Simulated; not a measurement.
# LaCuSeO: computed property card

LaCuSeO:
```
LaCuSeO
1.0
    4.01623     0.00000     0.00000
    0.00000     4.01623     0.00000
    0.00000     0.00000     8.63753
La Cu Se O
2 2 2 2
Direct
  0.00000   0.50000   0.85727
  0.50000   0.00000   0.14273
  0.50000   0.50000   0.50000
  0.00000   0.00000   0.50000
  0.00000   0.50000   0.33142
  0.50000   0.00000   0.66858
  0.50000   0.50000   0.00000
  0.00000   0.00000   0.00000
```

Space group P4/nmm (No. 129); conventional cell a = b = 4.016 Å, c = 8.638 Å, α = β = γ = 90.00°.

Method: plane-wave PAW PBEsol. Structure relaxed to zero pressure with the same functional. Other levels are named where they apply.

### Cell and energy

```json
{
 "volume_per_atom": "17.42 Å³",
 "density": "7.09 g/cm³",
 "Formation energy from the elements (no fitted shifts)": "-2.03 eV/atom"
}
```

### Electronic structure

```json
{
  "band_gap": "1.42 eV (direct)",
  "valence_band_maximum": "at Γ",
  "conduction_band_minimum": "at Γ",
  "electron_effective_mass": "0.39, 0.39, 4.8 mₑ (principal values)",
  "Electron effective mass with spin–orbit coupling": "0.39, 0.39, 4.8 mₑ (principal values)",
  "Hole effective mass, band 1 of 2 at the edge": "2.1 along x, 1.6 along z (mₑ)",
  "Hole effective mass, band 2 of 2 at the edge": "0.22 along x, 1.6 along z (mₑ)",
  "Hole effective mass with spin–orbit coupling": "0.36, 0.36, 1.5 mₑ (principal values)",
  "HSE06 gap on the PBEsol cell": "2.65 eV",
  "Gap with spin–orbit coupling": "1.35 eV"
}
```

### Mechanics

```json
{
  "Bulk modulus (Birch–Murnaghan fit)": "83.6 GPa",
  "Pressure derivative B′": "4.7",
  "Elastic constants (relaxed ions, GPa)": "C11 = 177, C12 = 49.3, C13 = 60.5, C33 = 101, C44 = 27.8, C66 = 46.0",
  "mechanical_stability": "stable (all eigenvalues of C positive)",
  "hill_bulk_and_shear_moduli": "85.9 and 37.1 GPa",
  "Young's modulus": "97.3 GPa",
  "Poisson's ratio": "0.31",
  "debye_temperature_from_the_elastic_constants": "294 K"
}
```

### Dielectric response

```json
{
 "Electronic dielectric constant ε∞ (DFPT)": "8.81 (xx = yy), 7.36 (zz)",
 "Born charges (a third of the trace)": "La +4.80, Cu +0.79, Se -2.23, O -3.37 e"
}
```

Measured values beside these (the calculation is for a static lattice, so differences also hold thermal and zero-point effects unless the basis says static lattice):

```tsv
quantity	measured	PBEsol	basis and source
gap (eV)	2.80	1.42 (1.35 with spin–orbit coupling); HSE06 2.65	optical gap; temperature not stated; as given in Jiangang He, Cesare Franchini, Journal of Physics Condensed Matter (2017), arXiv:1706.08159
```

The workflow started from a Materials Project entry (that database holds measured and hypothetical structures alike); the Crystallography Open Database files this formula in space group No. 129, but the cells were not matched. Its standing as an ambient phase is unchecked. Symmetry was held in the PBEsol relaxation; its stability against distortions is not shown here. No spin polarisation was allowed. No Hubbard U is applied. The references are the lowest solids computed at this level, not always the standard phases (solids in place of the gases). Scalar-relativistic: spin–orbit coupling is off unless named, which matters more the heavier the elements.

Potentials: the later of the program's two PAW sets.
